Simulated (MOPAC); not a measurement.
# C5H12O (SMILES CCCOCC): PM3

Wanted: a structure relaxation of C5H12O. 

The results are computed with MOPAC 23.2.5.

3 further runs of the same task are left out: 3 set aside as unsound or not needed.

## Step 1: Starting point

The species is C5H12O (18 atoms), meant as a singlet with charge 0. SMILES: `CCCOCC`. All atoms were displaced at random from a relaxed shape. The run starts from this shape.

Some bond lengths: C1–C2 1.529 Å, C2–C3 1.496 Å, C3–O4 1.417 Å, O4–C5 1.413 Å, C5–C6 1.504 Å, C1–H7 1.104 Å, C1–H8 1.094 Å, C1–H9 1.078 Å, C2–H10 1.098 Å, C2–H11 1.096 Å, C3–H12 1.113 Å, C3–H13 1.086 Å, C5–H14 1.104 Å, C5–H15 1.113 Å, C6–H16 1.095 Å, C6–H17 1.104 Å. Some angles: C1–C2–C3 111.9°, C2–C3–O4 113.4°, C3–O4–C5 114.4°, O4–C5–C6 108.4°, C1–C2–H10 107.8°, C1–C2–H11 110.5°, C3–C2–H10 110.7°, C3–C2–H11 109.7°, C2–C1–H7 110.6°, C2–C1–H8 109.2°.

## Step 2: A structure relaxation at PM3

File job.mop:

```
PM3 GRADIENTS GNORM=0.05 CYCLES=300 DISP BONDS AUX(PRECISION=9) THREADS=1
C5H12O, PM3

C     -1.691177    -0.799387     2.160166
C     -0.506017    -0.719513     1.197713
C     -0.923351    -0.259288    -0.163619
O      0.133726    -0.261742    -1.107570
C      1.041102     0.813225    -0.970826
C      2.011442     0.765470    -2.118818
H     -2.450070    -1.508054     1.783919
H     -2.152379     0.189149     2.247084
H     -1.402193    -1.134764     3.143155
H      0.231835    -0.031506     1.631532
H     -0.007295    -1.692191     1.122326
H     -1.367207     0.759757    -0.109636
H     -1.670170    -0.936308    -0.568196
H      1.587868     0.729874    -0.015544
H      0.491559     1.780590    -0.944747
H      1.461777     0.878688    -3.059354
H      2.710808     1.615236    -2.027756
H      2.526410    -0.172726    -2.145754
```

On the command line:

```bash
$ mopac job.mop
```

Q: Predict the results. Wanted: total energy at the end; dipole moment; HOMO energy; LUMO energy; HOMO–LUMO gap; heat of formation.

**Answer.** As computed:

Level: PM3.

| quantity | value |
| --- | --- |
| total energy at the end | -39.39132 Eh |
| dipole moment | 1.24 D |
| HOMO energy | -10.53 eV |
| LUMO energy | 2.94 eV |
| HOMO–LUMO gap | 13.47 eV |
| heat of formation | -64.0 kcal/mol |

**Reading.** At the final geometry: Some bond lengths: C1–C2 1.511 Å, C2–C3 1.529 Å, C3–O4 1.411 Å, O4–C5 1.423 Å, C5–C6 1.517 Å, C1–H7 1.098 Å, C1–H8 1.098 Å, C1–H9 1.097 Å, C2–H10 1.109 Å, C2–H11 1.108 Å, C3–H12 1.108 Å, C3–H13 1.104 Å, C5–H14 1.108 Å, C5–H15 1.108 Å, C6–H16 1.098 Å, C6–H17 1.097 Å. Some angles: C1–C2–C3 110.6°, C2–C3–O4 113.4°, C3–O4–C5 114.6°, O4–C5–C6 107.2°, C1–C2–H10 110.1°, C1–C2–H11 110.2°, C3–C2–H10 110.3°, C3–C2–H11 110.1°, C2–C1–H7 111.6°, C2–C1–H8 111.7°. The optimisation took 132 steps and changed the energy by -0.102 eV. The measured heat of formation at 298 K is -65.0 kcal/mol (CRC Handbook of Chemistry and Physics); the method is off by +1.1 kcal/mol.

**Sources of the measured values.**

CRC Handbook of Chemistry and Physics quotes, for the gas at 298.15 K: heat of formation -65 kcal/mol.

Cost: the MOPAC run behind this (18 atoms in its input) took 0.24 s on one thread of Intel Xeon 6975P-C (Granite Rapids). The host was shared, so the time is rough.
